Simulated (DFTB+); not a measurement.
DFTB+ input (SCC-DFTB): The folder sk holds the Slater-Koster set scc that CP2K ships.

```
Geometry = xyzFormat {
2

N     -0.00000000    -0.00000000    -0.56338698
O      0.00000000     0.00000000     0.49296360
}
Hamiltonian = DFTB {
  SCC = Yes
  SCCTolerance = 1e-8
  MaxSCCIterations = 300
  Charge = 1
  SlaterKosterFiles = Type2FileNames {
    Prefix = "sk/"
    Separator = ""
    Suffix = ".spl"
    LowerCaseTypeName = Yes
  }
  MaxAngularMomentum {
    N = "p"
    O = "p"
  }
  Filling = Fermi { Temperature [K] = 0 }
}
ParserOptions { ParserVersion = 14 }
```

Output:

```
|===============================================================================
|
|  DFTB+ development version
|
|  Copyright (C) 2006 - 2025  DFTB+ developers group
|
|===============================================================================
|
|  When publishing results obtained with DFTB+, please cite the following
|  reference:
|
|    Recent Developments in DFTB+, a Software Package for Efficient Atomistic
|    Quantum Mechanical Simulations, J. Phys. Chem. A 129, 5373−5390 (2025).
|    [https://doi.org/10.1021/acs.jpca.5c01146]
|
|  You should also cite additional publications crediting the parametrization
|  data you use. Please consult the documentation of the SK-files for the
|  references.
|
|===============================================================================

Reading input file 'dftb_in.hsd'
Parser version: 14

--------------------------------------------------------------------------------
Reading SK-files:
./sk/nn.spl
./sk/no.spl
./sk/oo.spl
Done.

Processed input in HSD format written to 'dftb_pin.hsd'

Starting initialization...
--------------------------------------------------------------------------------
WARNING!
-> Dipole printed for a charged system : origin dependent quantity
Mode:                        Static calculation
Self consistent charges:     Yes
SCC-tolerance:                 0.100000E-07
Max. scc iterations:                    300
Shell resolved Hubbard:      No
Spin polarisation:           No
Nr. of up electrons:             5.000000
Nr. of down electrons:           5.000000
Periodic boundaries:         No
Electronic solver:           Relatively robust
Mixer:                       Broyden mixer
Mixing parameter:                  0.200000
Nr. of chrg. vec. in memory:            300
Max. SCC-cycles:                        300
Electronic temperature:              0.100000E-07 H      0.272114E-06 eV
Initial charges:             Set automatically (system chrg:   0.100E+01)
Included shells:             N:  s, p
                             O:  s, p
Extra options:
                             Mulliken analysis

--------------------------------------------------------------------------------

***  Geometry step: 0

 iSCC Total electronic   Diff electronic      SCC error
    1   -0.56700764E+01    0.00000000E+00    0.26410745E+00
    2   -0.56740667E+01   -0.56700764E+01    0.13628992E+00
    3   -0.56755271E+01   -0.39902870E-02    0.18809673E-02
    4   -0.56755274E+01   -0.14603907E-02    0.13925189E-04
>> Charges saved for restart in charges.bin
    5   -0.56755274E+01   -0.27988494E-06    0.11751036E-08

Total Energy:                       -5.3143647130 H         -144.6112 eV
Extrapolated to 0K:                 -5.3143647130 H         -144.6112 eV
Total Mermin free energy:           -5.3143647130 H         -144.6112 eV
Force related energy:               -5.3143647130 H         -144.6112 eV

 Fermi distribution function

Calculation with static geometry

********************************************************************************
 iSCC Total electronic   Diff electronic      SCC error
    5   -0.56755274E+01   -0.27988494E-06    0.11751036E-08
********************************************************************************

 Total charge:     1.00000000

 Atomic gross charges (e)
 Atom           Charge
    1       0.56292504
    2       0.43707496

Nr. of electrons (up):     10.00000000
Atom populations (up)
 Atom       Population
    1       4.43707496
    2       5.56292504

l-shell populations (up)
 Atom Sh.   l       Population
    1   1   0       1.60864592
    1   2   1       2.82842903
    2   1   0       1.70158003
    2   2   1       3.86134501

Orbital populations (up)
 Atom Sh.   l   m       Population  Label
    1   1   0   0       1.60864592  s
    1   2   1  -1       0.77915307  p_y
    1   2   1   0       1.27012290  p_z
    1   2   1   1       0.77915307  p_x
    2   1   0   0       1.70158003  s
    2   2   1  -1       1.22084693  p_y
    2   2   1   0       1.41965114  p_z
    2   2   1   1       1.22084693  p_x

Fermi level:                        -0.6769455904 H          -18.4206 eV
Band energy:                       -10.4632464243 H         -284.7194 eV
TS:                                  0.0000000000 H            0.0000 eV
Band free energy (E-TS):           -10.4632464243 H         -284.7194 eV
Extrapolated E(0K):                -10.4632464243 H         -284.7194 eV
Input / Output electrons (q):     10.0000000000     10.0000000000

Energy H0:                          -5.9026075022 H         -160.6181 eV
Energy SCC:                          0.2270801342 H            6.1792 eV
Total Electronic energy:            -5.6755273680 H         -154.4390 eV
Repulsive energy:                    0.3611626550 H            9.8277 eV
Total energy:                       -5.3143647130 H         -144.6112 eV
Extrapolated to 0:                  -5.3143647130 H         -144.6112 eV
Total Mermin free energy:           -5.3143647130 H         -144.6112 eV
Force related energy:               -5.3143647130 H         -144.6112 eV

Non-constrained calculation

SCC converged

Warning: dipole moment is not defined absolutely!
Dipole moment:    0.00000000    0.00000000   -0.19215224 au
Dipole moment:    0.00000000    0.00000000   -0.48840232 Debye
```

The dipole moment of an ion depends on the origin.
